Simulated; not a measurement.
## How far a parabola holds: energy against volume of zinc-blende AlAs

System: zinc-blende AlAs. Method: r²SCAN (PAW). Run with plane-wave cutoff 560 eV, 10×10×10 k mesh, Fermi–Dirac smearing 0.01 eV, scalar-relativistic PAW data made under PBE. The cell has no free parameter but its volume, all volumes share cutoff and mesh, and the runs aren't spin-polarised. Energies are free energies at the run's smearing, counted from the lowest row; static lattice.

```csv
V (Å³/atom),E (meV/atom)
21.508,?
21.965,9.32
22.423,2.25
22.880,0.00
23.338,2.09
23.796,8.08
```

**Question.** Fit E against V with a parabola, and predict the withheld value at V = 21.508.

**Answer.** With u = V - 22.9, the rows have u = -0.9350, -0.4770, -0.0200, 0.4380, 0.8960. Least squares gives E = -0.009 - 0.1719·u + 10.3821·u². Residuals (row less fit): 0.092, -0.185, 0.001, 0.183, -0.092; standard error 0.206 (degrees of freedom: 2). The fitted curve has its minimum at V = 22.9, where E = -0.01. Its curvature is d²E/dV² = 2 × 10.3821 meV/Å⁶, so B = V0·d²E/dV² × 0.1602 = 76.2 GPa. At the withheld row, u = -1.3920, so E = -0.009 - 0.1719 × (-1.3920) + 10.3821 × (-1.3920)² = 20.347 meV/atom. The calculation gives 21.73 meV/atom, 1.383 meV/atom above the prediction (6.4 % of the range of E once the withheld row is included). The row lies outside the fitted rows, so this is an extrapolation. From the scatter of the fitted rows alone, a prediction at this place has a standard error of 0.486 meV/atom, so the miss is 2.8 times that.

The residuals are curvature that a parabola lacks, not noise. A solid that stiffens under compression and softens on expansion lies above the parabola at the compressed end and under it at the expanded end, as this row does. A third-order Birch-Murnaghan fit to the whole scan has B0 = 75.8 GPa. Only scans are tabulated whose curvature falls smoothly with volume, and where the parabola meets the shown rows within 5 % of their range and misses the end by 0.1 meV or more.

Measured, for comparison: bulk modulus 75 GPa (0 K value with the zero-point phonon effect removed; as tabulated in Mejia-Rodriguez and Trickey (2018), arXiv:1807.09216). Computed less measured: bulk modulus +1.1 %.
